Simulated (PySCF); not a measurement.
**C3HF3: NMR shifts at several levels of theory**

Aim: compute the NMR shifts of C3HF3 (`C#CC(F)(F)F`) at several levels, and see how far they spread and what each costs.

Programs: PySCF 2.14.0, with density-fitted response routines of our own. Each step states its level of theory. These are calculated values for one molecule in the gas phase, unless marked as measured. Atoms are numbered from 0 throughout.

**Measured values to compare with.**

G. Saielli, R. Bini, A. Bagno, Computational 19F NMR. 2. Organic compounds, RSC Adv. 2014, ESI (exp. from Berger-Braun-Kalinowski 1994 and Everett 1995) reports: 19F shift of F3, F4, F5 against CFCl3 (phase not stated) -52.1 ppm.

The results are compared with them further down.

### Step 1. Starting geometry

7 atoms, charge 0, multiplicity 1; geometry from: MMFF94s. The atoms were then displaced at random by about 0.03 Å, so the start is not that level's minimum.

Bonds of the start (Å): C0–C1 1.26, C1–C2 1.49, C2–F3 1.30, C2–F4 1.31, C2–F5 1.36, C0–H6 1.06.

### Step 2. Optimising the geometry at PBE0-D3(BJ)/def2-SVP

What the job is given:

```
{"job": {"xc": "PBE0", "basis": "def2-SVP", "d3": "d3bj", "grid": 1, "shake": 0.03, "kind": "geom"}, "charge": 0, "multiplicity": 1}
C      1.721620     0.353490    -0.185670
C      0.500000     0.120370     0.020310
C     -0.930030    -0.232200     0.273640
F     -1.096290    -1.378220    -0.323930
F     -1.720210     0.714340    -0.175850
F     -1.086060    -0.366580     1.619510
H      2.702820     0.686800    -0.396960
```

Launch:

```sh
> OMP_NUM_THREADS=1 python probes_run.py task.json out
```

The driver reads the jobs from task.json and runs them one after another.

What it wrote:

```text
step   0  E = -413.62844416  max force = 0.112292
step   1  E = -413.63979115  max force = 0.039498
step   2  E = -413.64079339  max force = 0.014422
step   3  E = -413.64110617  max force = 0.004313
step   4  E = -413.64125218  max force = 0.004028
step   5  E = -413.64129233  max force = 0.001838
step   6  E = -413.64131060  max force = 0.000650
step   7  E = -413.64131572  max force = 0.000428
optimisation converged
```

It took 31 s on 1 thread of Arm Neoverse N1, shared host; peak memory 0.36 GiB.

Along the way:

| step | energy from step 0 (eV) | largest force component (eV/Å) |
| --- | --- | --- |
| 0 | 0.0000 | 5.7743 |
| 1 | -0.3088 | 2.0311 |
| 2 | -0.3360 | 0.7416 |
| 3 | -0.3446 | 0.2218 |
| 4 | -0.3485 | 0.2071 |
| 5 | -0.3496 | 0.0945 |
| 6 | -0.3501 | 0.0334 |
| 7 | -0.3503 | 0.0220 |

Close pairs (by a distance rule), those that changed most:

| bond | before (Å) | after (Å) | change (Å) |
| --- | --- | --- | --- |
| C0–C1 | 1.261 | 1.207 | -0.054 |
| C2–F5 | 1.362 | 1.331 | -0.030 |
| C2–F3 | 1.303 | 1.332 | +0.029 |
| C1–C2 | 1.494 | 1.469 | -0.026 |
| C2–F4 | 1.312 | 1.331 | +0.019 |
| C0–H6 | 1.058 | 1.076 | +0.018 |

The final coordinates are the input of the step that follows.

| at the end point | value |
| --- | --- |
| point group (found at 0.08 Å tolerance) | C3v |
| rotational constants (GHz, main isotopes) | 5.739, 2.878, 2.877 |
| dipole moment (D) | 2.22 |

### Step 3. NMR shieldings: KT2/pcSseg-2

What the job is given:

```
{"job": {"kind": "nmr", "xc": "KT2", "basis": "pcSseg-2", "pop": false}, "charge": 0, "multiplicity": 1}
C      1.628685     0.567921    -0.228533
C      0.516436     0.165422     0.010424
C     -0.838120    -0.322072     0.301701
F     -1.068777    -1.484369    -0.305982
F     -1.756599     0.546592    -0.115367
F     -1.009997    -0.502566     1.609585
H      2.620222     0.927072    -0.440778
```

Method: GIAO KT2/pcSseg-2 NMR shielding, non-relativistic, gas phase.

What it wrote:

```text
coarse grid: 7136 points
cycle   1  E = -420.2367527439  dE =  1.029e+00  |g| = 1.137e+00  |ddm| = 2.887e+00
cycle   2  E = -419.7704963822  dE =  4.663e-01  |g| = 2.091e+00  |ddm| = 1.461e+00
cycle   3  E = -420.4160721082  dE = -6.456e-01  |g| = 2.795e-01  |ddm| = 9.988e-01
cycle   4  E = -420.4261101779  dE = -1.004e-02  |g| = 1.987e-01  |ddm| = 3.441e-01
cycle   5  E = -420.4361483720  dE = -1.004e-02  |g| = 4.652e-02  |ddm| = 1.511e-01
cycle   6  E = -420.4366930088  dE = -5.446e-04  |g| = 7.238e-03  |ddm| = 4.313e-02
cycle   7  E = -420.4367035957  dE = -1.059e-05  |g| = 2.033e-03  |ddm| = 7.272e-03
cycle   8  E = -420.4367043043  dE = -7.086e-07  |g| = 2.138e-04  |ddm| = 1.732e-03
final grid: 73808 points
cycle   9  E = -420.4388891454  dE = -3.801e-04  |g| = 3.271e-02  |ddm| = 3.974e-01
cycle  10  E = -420.4385515202  dE =  3.376e-04  |g| = 5.733e-02  |ddm| = 4.227e-02
cycle  11  E = -420.4390424762  dE = -4.910e-04  |g| = 2.218e-03  |ddm| = 2.675e-02
cycle  12  E = -420.4390417230  dE =  7.532e-07  |g| = 2.658e-03  |ddm| = 3.018e-03
cycle  13  E = -420.4390435618  dE = -1.839e-06  |g| = 4.273e-04  |ddm| = 1.960e-03
cycle  14  E = -420.4390436064  dE = -4.467e-08  |g| = 7.123e-05  |ddm| = 4.406e-04
cycle  15  E = -420.4390436075  dE = -1.029e-09  |g| = 2.619e-05  |ddm| = 6.237e-05
cycle  16  E = -420.4390436076  dE = -1.015e-10  |g| = 8.123e-06  |ddm| = 1.874e-05
converged SCF energy = -420.4390436076

GIAO shielding tensors (ppm)
atom      isotropic    diamagn.    paramagn.     s11        s22        s33       span
  0 C      110.809     264.235    -153.426     45.810     45.855    240.762    194.952
  1 C      111.869     270.921    -159.052     19.811     19.845    295.951    276.139
  2 C       59.394     238.335    -178.941     49.020     64.552     64.609     15.589
  3 F      217.718     469.404    -251.686    131.318    197.109    324.727    193.409
  4 F      217.632     469.500    -251.869    131.367    197.207    324.321    192.954
  5 F      217.729     468.524    -250.795    131.447    197.206    324.533    193.086
  6 H       28.706      30.782      -2.076     24.186     24.186     37.745     13.559
```

Wall time 41 s (1 thread of Arm Neoverse N1, shared host); peak memory 0.68 GiB.

The references, computed at this level on geometries of the same kind, shield at (ppm): 1H TMS 31.18, 13C TMS 182.3, 19F CFCl3 136.3. Their shielding less the atom's gives the shift. The references are single molecules in the gas phase, so shifts against H2O, NH3, PH3, H3PO4 or CFCl3 are not on the usual liquid scales and can be off by tens of ppm. Atoms listed in one row are averaged.

| atoms | environment | σ (ppm) | δ (ppm) | measured |
| --- | --- | --- | --- | --- |
| C2 | CF3 carbon | 59.4 | 122.9 | – |
| C0 | terminal alkyne carbon | 110.8 | 71.5 | – |
| C1 | alkyne carbon | 111.9 | 70.4 | – |
| H6 | hydrogen on a terminal alkyne carbon | 28.71 | 2.47 | – |
| F3, F4, F5 | fluorine of a CF3 group | 217.7 | -81.3 | -52.1 |

Measured values: G. Saielli, R. Bini, A. Bagno, Computational 19F NMR. 2. Organic compounds, RSC Adv. 2014, ESI (exp. from Berger-Braun-Kalinowski 1994 and Everett 1995), against CFCl3.

### Step 4. Shielding tensors: KT3/pcSseg-2

Settings changed since step 3:

```diff
@@ -1,2 +1,2 @@
-{"job": {"kind": "nmr", "xc": "KT2", "basis": "pcSseg-2", "pop": false}, "charge": 0, "multiplicity": 1}
+{"job": {"kind": "nmr", "xc": "KT3", "basis": "pcSseg-2", "pop": false}, "charge": 0, "multiplicity": 1}
 C      1.628685     0.567921    -0.228533
```

With the program's defaults for keys left out, this is: GIAO KT3/pcSseg-2 NMR shielding, non-relativistic, gas phase.

What it wrote:

```text
coarse grid: 7136 points
cycle   1  E = -419.7159767120  dE =  1.023e+00  |g| = 1.145e+00  |ddm| = 2.753e+00
cycle   2  E = -419.2541208110  dE =  4.619e-01  |g| = 2.083e+00  |ddm| = 1.530e+00
cycle   3  E = -419.8974612643  dE = -6.433e-01  |g| = 2.868e-01  |ddm| = 1.033e+00
cycle   4  E = -419.9081755002  dE = -1.071e-02  |g| = 2.025e-01  |ddm| = 3.485e-01
cycle   5  E = -419.9185290324  dE = -1.035e-02  |g| = 4.547e-02  |ddm| = 1.483e-01
cycle   6  E = -419.9190528377  dE = -5.238e-04  |g| = 7.329e-03  |ddm| = 4.196e-02
cycle   7  E = -419.9190638315  dE = -1.099e-05  |g| = 2.199e-03  |ddm| = 7.831e-03
cycle   8  E = -419.9190646961  dE = -8.646e-07  |g| = 2.404e-04  |ddm| = 1.993e-03
final grid: 73808 points
cycle   9  E = -419.9195423011  dE = -3.622e-04  |g| = 3.115e-02  |ddm| = 3.622e-01
cycle  10  E = -419.9192821079  dE =  2.602e-04  |g| = 5.186e-02  |ddm| = 3.908e-02
cycle  11  E = -419.9196716986  dE = -3.896e-04  |g| = 2.519e-03  |ddm| = 2.448e-02
cycle  12  E = -419.9196721836  dE = -4.851e-07  |g| = 1.753e-03  |ddm| = 2.949e-03
cycle  13  E = -419.9196728044  dE = -6.208e-07  |g| = 8.472e-04  |ddm| = 1.601e-03
cycle  14  E = -419.9196729845  dE = -1.801e-07  |g| = 8.068e-05  |ddm| = 5.901e-04
cycle  15  E = -419.9196729857  dE = -1.235e-09  |g| = 3.602e-05  |ddm| = 1.063e-04
cycle  16  E = -419.9196729860  dE = -2.134e-10  |g| = 1.133e-05  |ddm| = 2.848e-05
converged SCF energy = -419.9196729860

GIAO shielding tensors (ppm)
atom      isotropic    diamagn.    paramagn.     s11        s22        s33       span
  0 C      112.168     268.236    -156.068     47.200     47.246    242.057    194.856
  1 C      112.692     274.858    -162.166     21.194     21.227    295.654    274.459
  2 C       60.023     236.972    -176.950     49.728     65.141     65.199     15.472
  3 F      224.150     470.473    -246.323    138.159    203.670    330.620    192.461
  4 F      224.072     470.586    -246.514    138.216    203.782    330.219    192.004
  5 F      224.160     469.516    -245.356    138.284    203.769    330.428    192.144
  6 H       28.950      30.553      -1.604     24.443     24.443     37.963     13.521
```

It took 41 s on 1 thread of Arm Neoverse N1, shared host; peak memory 0.71 GiB.

In short: δ C2 121.3, C0 69.1, C1 68.6, F3 -77.2, H6 2.40 ppm (means over like atoms).

### Step 5. NMR shieldings: B97-D/pcSseg-2

Settings changed since step 4:

```diff
@@ -1,2 +1,2 @@
-{"job": {"kind": "nmr", "xc": "KT3", "basis": "pcSseg-2", "pop": false}, "charge": 0, "multiplicity": 1}
+{"job": {"kind": "nmr", "xc": "B97-D", "basis": "pcSseg-2", "pop": false}, "charge": 0, "multiplicity": 1}
 C      1.628685     0.567921    -0.228533
```

Level: GIAO B97-D/pcSseg-2 NMR shielding, non-relativistic, gas phase.

What it wrote:

```text
coarse grid: 7136 points
cycle   1  E = -414.1479658420  dE =  9.830e-01  |g| = 1.062e+00  |ddm| = 2.274e+00
cycle   2  E = -413.7273324241  dE =  4.206e-01  |g| = 1.978e+00  |ddm| = 1.362e+00
cycle   3  E = -414.3004580656  dE = -5.731e-01  |g| = 3.068e-01  |ddm| = 9.351e-01
cycle   4  E = -414.3166872062  dE = -1.623e-02  |g| = 1.794e-01  |ddm| = 3.388e-01
cycle   5  E = -414.3246489121  dE = -7.962e-03  |g| = 4.003e-02  |ddm| = 1.292e-01
cycle   6  E = -414.3250277086  dE = -3.788e-04  |g| = 7.139e-03  |ddm| = 3.510e-02
cycle   7  E = -414.3250382340  dE = -1.053e-05  |g| = 1.983e-03  |ddm| = 6.696e-03
cycle   8  E = -414.3250388516  dE = -6.177e-07  |g| = 2.499e-04  |ddm| = 1.788e-03
final grid: 73808 points
cycle   9  E = -414.3115200514  dE = -9.088e-05  |g| = 2.398e-02  |ddm| = 1.433e-01
cycle  10  E = -414.3113504111  dE =  1.696e-04  |g| = 4.173e-02  |ddm| = 2.912e-02
cycle  11  E = -414.3115965940  dE = -2.462e-04  |g| = 2.476e-03  |ddm| = 1.846e-02
cycle  12  E = -414.3115974610  dE = -8.670e-07  |g| = 1.463e-03  |ddm| = 2.452e-03
cycle  13  E = -414.3115980036  dE = -5.426e-07  |g| = 2.446e-04  |ddm| = 1.008e-03
cycle  14  E = -414.3115980153  dE = -1.166e-08  |g| = 6.061e-05  |ddm| = 1.882e-04
cycle  15  E = -414.3115980160  dE = -6.963e-10  |g| = 2.124e-05  |ddm| = 6.212e-05
converged SCF energy = -414.3115980160

GIAO shielding tensors (ppm)
atom      isotropic    diamagn.    paramagn.     s11        s22        s33       span
  0 C      105.777     264.108    -158.331     38.163     38.212    240.956    202.793
  1 C      105.609     268.687    -163.079     11.004     11.038    294.784    283.780
  2 C       54.433     239.285    -184.852     43.949     59.643     59.705     15.757
  3 F      226.681     470.807    -244.127    141.019    210.800    328.222    187.203
  4 F      226.598     470.905    -244.307    141.068    210.899    327.827    186.759
  5 F      226.692     469.973    -243.282    141.144    210.897    328.033    186.889
  6 H       29.122      31.625      -2.504     24.712     24.712     37.940     13.228
```

Run time: 38 s. Hardware: 1 thread of Arm Neoverse N1, shared host; peak memory 0.71 GiB.

This run: δ C2 124.6, C1 73.4, C0 73.2, F3 -72.5, H6 2.27 ppm (means over like atoms).

### Step 6. Nuclear shieldings: B3LYP/pcSseg-2

Settings changed since step 5:

```diff
@@ -1,2 +1,2 @@
-{"job": {"kind": "nmr", "xc": "B97-D", "basis": "pcSseg-2", "pop": false}, "charge": 0, "multiplicity": 1}
+{"job": {"kind": "nmr", "xc": "B3LYP", "basis": "pcSseg-2", "pop": false}, "charge": 0, "multiplicity": 1}
 C      1.628685     0.567921    -0.228533
```

With the program's defaults for keys left out, this is: GIAO B3LYP/pcSseg-2 NMR shielding, non-relativistic, gas phase.

What it wrote:

```text
coarse grid: 7136 points
cycle   1  E = -414.3964608802  dE =  1.032e+00  |g| = 9.879e-01  |ddm| = 2.204e+00
cycle   2  E = -414.1810834795  dE =  2.154e-01  |g| = 1.570e+00  |ddm| = 1.087e+00
cycle   3  E = -414.5435970931  dE = -3.625e-01  |g| = 1.991e-01  |ddm| = 7.069e-01
cycle   4  E = -414.5506957305  dE = -7.099e-03  |g| = 1.078e-01  |ddm| = 2.288e-01
cycle   5  E = -414.5534177416  dE = -2.722e-03  |g| = 2.362e-02  |ddm| = 8.537e-02
cycle   6  E = -414.5535388064  dE = -1.211e-04  |g| = 3.048e-03  |ddm| = 2.106e-02
cycle   7  E = -414.5535408084  dE = -2.002e-06  |g| = 5.836e-04  |ddm| = 2.862e-03
final grid: 73808 points
cycle   8  E = -414.5512512694  dE = -5.638e-05  |g| = 4.780e-03  |ddm| = 3.701e-02
cycle   9  E = -414.5512478882  dE =  3.381e-06  |g| = 6.843e-03  |ddm| = 6.048e-03
cycle  10  E = -414.5512546117  dE = -6.724e-06  |g| = 3.120e-04  |ddm| = 3.182e-03
cycle  11  E = -414.5512546215  dE = -9.781e-09  |g| = 1.851e-04  |ddm| = 4.572e-04
cycle  12  E = -414.5512546284  dE = -6.926e-09  |g| = 5.223e-05  |ddm| = 1.836e-04
cycle  13  E = -414.5512546287  dE = -2.686e-10  |g| = 3.291e-05  |ddm| = 5.404e-05
cycle  14  E = -414.5512546290  dE = -2.585e-10  |g| = 7.103e-06  |ddm| = 2.444e-05
converged SCF energy = -414.5512546290

GIAO shielding tensors (ppm)
atom      isotropic    diamagn.    paramagn.     s11        s22        s33       span
  0 C      100.535     261.499    -160.964     30.395     30.447    240.762    210.368
  1 C      102.615     266.774    -164.159      4.641      4.680    298.524    293.882
  2 C       54.570     237.810    -183.240     44.910     59.368     59.432     14.522
  3 F      232.108     469.864    -237.755    144.077    215.634    336.614    192.538
  4 F      232.041     469.948    -237.908    144.144    215.748    336.230    192.086
  5 F      232.128     469.081    -236.953    144.210    215.743    336.429    192.219
  6 H       28.996      31.623      -2.627     24.552     24.552     37.884     13.331
```

It took 31 s on 1 thread of Arm Neoverse N1, shared host; peak memory 0.84 GiB.

In short: δ C2 124.6, C0 78.7, C1 76.6, F3 -62.3, H6 2.39 ppm (means over like atoms).

### Step 7. Shielding tensors: PBE0/pcSseg-2

Settings changed since step 6:

```diff
@@ -1,2 +1,2 @@
-{"job": {"kind": "nmr", "xc": "B3LYP", "basis": "pcSseg-2", "pop": false}, "charge": 0, "multiplicity": 1}
+{"job": {"kind": "nmr", "xc": "PBE0", "basis": "pcSseg-2", "pop": false}, "charge": 0, "multiplicity": 1}
 C      1.628685     0.567921    -0.228533
```

Level: GIAO PBE0/pcSseg-2 NMR shielding, non-relativistic, gas phase.

What it wrote:

```text
coarse grid: 7136 points
cycle   1  E = -413.9819959637  dE =  1.046e+00  |g| = 9.351e-01  |ddm| = 2.234e+00
cycle   2  E = -413.8316408473  dE =  1.504e-01  |g| = 1.389e+00  |ddm| = 9.771e-01
cycle   3  E = -414.1179410096  dE = -2.863e-01  |g| = 1.752e-01  |ddm| = 6.169e-01
cycle   4  E = -414.1234979185  dE = -5.557e-03  |g| = 9.209e-02  |ddm| = 1.998e-01
cycle   5  E = -414.1254839214  dE = -1.986e-03  |g| = 1.906e-02  |ddm| = 7.257e-02
cycle   6  E = -414.1255599493  dE = -7.603e-05  |g| = 2.525e-03  |ddm| = 1.539e-02
cycle   7  E = -414.1255613419  dE = -1.393e-06  |g| = 3.911e-04  |ddm| = 2.507e-03
final grid: 73808 points
cycle   8  E = -414.1252597408  dE = -7.556e-05  |g| = 4.452e-03  |ddm| = 5.019e-02
cycle   9  E = -414.1252581424  dE =  1.598e-06  |g| = 5.825e-03  |ddm| = 7.539e-03
cycle  10  E = -414.1252635356  dE = -5.393e-06  |g| = 4.910e-04  |ddm| = 3.247e-03
cycle  11  E = -414.1252635658  dE = -3.018e-08  |g| = 2.470e-04  |ddm| = 8.245e-04
cycle  12  E = -414.1252635730  dE = -7.125e-09  |g| = 1.624e-04  |ddm| = 2.601e-04
cycle  13  E = -414.1252635794  dE = -6.413e-09  |g| = 2.163e-05  |ddm| = 1.365e-04
cycle  14  E = -414.1252635795  dE = -8.799e-11  |g| = 7.540e-06  |ddm| = 2.033e-05
converged SCF energy = -414.1252635795

GIAO shielding tensors (ppm)
atom      isotropic    diamagn.    paramagn.     s11        s22        s33       span
  0 C      102.438     264.020    -161.582     33.026     33.074    241.215    208.189
  1 C      106.285     268.707    -162.422      9.884      9.920    299.052    289.168
  2 C       61.041     239.467    -178.427     51.147     65.957     66.019     14.872
  3 F      236.928     468.722    -231.794    150.578    221.926    338.280    187.702
  4 F      236.867     468.813    -231.947    150.652    222.046    337.901    187.249
  5 F      236.947     467.909    -230.963    150.719    222.027    338.095    187.376
  6 H       28.840      31.145      -2.305     24.335     24.335     37.849     13.514
```

Wall time 31 s (1 thread of Arm Neoverse N1, shared host); peak memory 0.84 GiB.

In short: δ C2 123.1, C0 81.7, C1 77.8, F3 -61.1, H6 2.41 ppm (means over like atoms).

### Step 8. Nuclear shieldings: mPW1PW91/pcSseg-2

Settings changed since step 7:

```diff
@@ -1,2 +1,2 @@
-{"job": {"kind": "nmr", "xc": "PBE0", "basis": "pcSseg-2", "pop": false}, "charge": 0, "multiplicity": 1}
+{"job": {"kind": "nmr", "xc": "mPW1PW91", "basis": "pcSseg-2", "pop": false}, "charge": 0, "multiplicity": 1}
 C      1.628685     0.567921    -0.228533
```

Level: GIAO mPW1PW91/pcSseg-2 NMR shielding, non-relativistic, gas phase.

What it wrote:

```text
coarse grid: 7136 points
cycle   1  E = -414.2957213471  dE =  1.048e+00  |g| = 9.558e-01  |ddm| = 2.223e+00
cycle   2  E = -414.1392260509  dE =  1.565e-01  |g| = 1.420e+00  |ddm| = 9.932e-01
cycle   3  E = -414.4367193614  dE = -2.975e-01  |g| = 1.761e-01  |ddm| = 6.268e-01
cycle   4  E = -414.4423202038  dE = -5.601e-03  |g| = 9.324e-02  |ddm| = 2.034e-01
cycle   5  E = -414.4443638727  dE = -2.044e-03  |g| = 1.912e-02  |ddm| = 7.278e-02
cycle   6  E = -414.4444414560  dE = -7.758e-05  |g| = 2.513e-03  |ddm| = 1.486e-02
cycle   7  E = -414.4444428145  dE = -1.358e-06  |g| = 4.185e-04  |ddm| = 2.417e-03
final grid: 73808 points
cycle   8  E = -414.4425472809  dE = -6.594e-05  |g| = 3.373e-03  |ddm| = 5.096e-02
cycle   9  E = -414.4425463181  dE =  9.628e-07  |g| = 4.392e-03  |ddm| = 4.935e-03
cycle  10  E = -414.4425492623  dE = -2.944e-06  |g| = 2.943e-04  |ddm| = 2.237e-03
cycle  11  E = -414.4425492704  dE = -8.054e-09  |g| = 1.831e-04  |ddm| = 5.848e-04
cycle  12  E = -414.4425492759  dE = -5.503e-09  |g| = 1.024e-04  |ddm| = 2.336e-04
cycle  13  E = -414.4425492782  dE = -2.300e-09  |g| = 2.405e-05  |ddm| = 8.339e-05
cycle  14  E = -414.4425492783  dE = -1.337e-10  |g| = 6.394e-06  |ddm| = 1.770e-05
converged SCF energy = -414.4425492783

GIAO shielding tensors (ppm)
atom      isotropic    diamagn.    paramagn.     s11        s22        s33       span
  0 C      102.060     264.589    -162.529     32.426     32.475    241.279    208.853
  1 C      105.995     268.792    -162.798      9.421      9.457    299.107    289.686
  2 C       60.356     239.307    -178.950     50.616     65.195     65.258     14.642
  3 F      237.795     469.089    -231.294    151.377    222.896    339.112    187.735
  4 F      237.735     469.181    -231.446    151.453    223.018    338.733    187.280
  5 F      237.813     468.267    -230.454    151.517    222.996    338.927    187.410
  6 H       28.886      31.077      -2.191     24.392     24.392     37.875     13.483
```

Run time: 30 s. Hardware: 1 thread of Arm Neoverse N1, shared host; peak memory 0.84 GiB.

Key values: δ C2 123.2, C0 81.5, C1 77.5, F3 -60.6, H6 2.41 ppm (means over like atoms).

### Step 9. Run by run: NMR shifts

Shifts (ppm), means over like atoms, with basis size and wall time (the measured row can stand on another reference than the computed rows):

| run | C2 | C0 | C1 | H6 | F3 | functions | time |
| --- | --- | --- | --- | --- | --- | --- | --- |
| KT2/pcSseg-2 | 122.9 | 71.5 | 70.4 | 2.47 | -81.3 | 230 | 41 s |
| KT3/pcSseg-2 | 121.3 | 69.1 | 68.6 | 2.40 | -77.2 | 230 | 41 s |
| B97-D/pcSseg-2 | 124.6 | 73.2 | 73.4 | 2.27 | -72.5 | 230 | 38 s |
| B3LYP/pcSseg-2 | 124.6 | 78.7 | 76.6 | 2.39 | -62.3 | 230 | 31 s |
| PBE0/pcSseg-2 | 123.1 | 81.7 | 77.8 | 2.41 | -61.1 | 230 | 31 s |
| mPW1PW91/pcSseg-2 | 123.2 | 81.5 | 77.5 | 2.41 | -60.6 | 230 | 30 s |
| measured | – | – | – | – | -52.1 | – | – |

Measured: G. Saielli, R. Bini, A. Bagno, Computational 19F NMR. 2. Organic compounds, RSC Adv. 2014, ESI (exp. from Berger-Braun-Kalinowski 1994 and Everett 1995).

### Step 10. Summary of results

```
                                                                quantity                  value
                                                             point group                    C3v
                                    rotational constants (main isotopes)   5.74, 2.88, 2.88 GHz
                                   13C shifts against TMS (KT2/pcSseg-2)  122.9, 71.5, 70.4 ppm
                                    1H shifts against TMS (KT2/pcSseg-2)               2.47 ppm
19F shifts against CFCl3 (KT2/pcSseg-2, means over atoms taken as alike)              -81.3 ppm
                                measured, and computed on the same scale  F3 δ -52.1, -81.3 ppm
                                                range of the shift of F3     -81.3 to -60.6 ppm
```

What this shows: Single values in the summary come from the first run of each kind that ended normally (KT2/pcSseg-2), which need not be the best level. The start was shaken at random, so part of the energy gained undoes that. The optimisation took 7 steps and gained 0.350 eV; among the close pairs (by a distance rule), C0–C1 changed most, from 1.261 to 1.207 Å. At KT2/pcSseg-2: The widest tensor belongs to C1: span 276 ppm, with a paramagnetic part of -159 ppm. The one measured 19F shift is missed by -29.2 ppm (computed less measured, unscaled). Vibration, temperature and solvent are missing from the calculation, so part of the miss against the measured shifts is not the functional's. Across the 6 runs the shift of F3 (with its like atoms) moves most, between -81.3 (KT2/pcSseg-2) and -60.6 ppm (mPW1PW91/pcSseg-2). For the one measured 19F shift, mPW1PW91/pcSseg-2 misses least (8.5 ppm, 30 s) and KT2/pcSseg-2 most (29.2 ppm, 41 s). One molecule ranks no method: errors cancel, and vibration and temperature are missing from all runs.
